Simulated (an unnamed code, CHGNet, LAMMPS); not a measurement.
# Ladder of methods for the equilibrium lattice constant a of corundum (α-Al2O3)

Reference value: 4.759 Å (measured, temperature not stated, not corrected to a static lattice; as tabulated in Lallet et al. (2009), arXiv:0801.3594).

```csv
level (code),value (Å),difference (%)
"ionic model bush1994 (shell model, LAMMPS)",4.820,+1.28
CHGNet 0.3.0,4.812,+1.11
LDA (unnamed code),4.730,-0.61
PBE (unnamed code),4.809,+1.05
HSE06 (unnamed code),4.753,-0.13
```

Leaving aside ionic model bush1994 (such potentials are often fitted to it): The reference's temperature isn't stated, so close values are not ranked against it.

The measured value isn't corrected to a static lattice, so vibrations enter the comparison.  Cutoffs and k meshes differ between the levels. The unnamed code's density-functional and Hartree–Fock values are scalar-relativistic unless marked +SOC, with PAW data made under PBE.

Empirical potentials (ionic model bush1994) are fitted to chosen data: where that held the value shown, agreement is built in, and what lay outside the fit can be far off. Machine-learned potentials (CHGNet 0.3.0) are trained on DFT data: a solid inside that data is no test of them.

Differences are worked out from the printed values.

The unnamed code is a program for electronic structure.
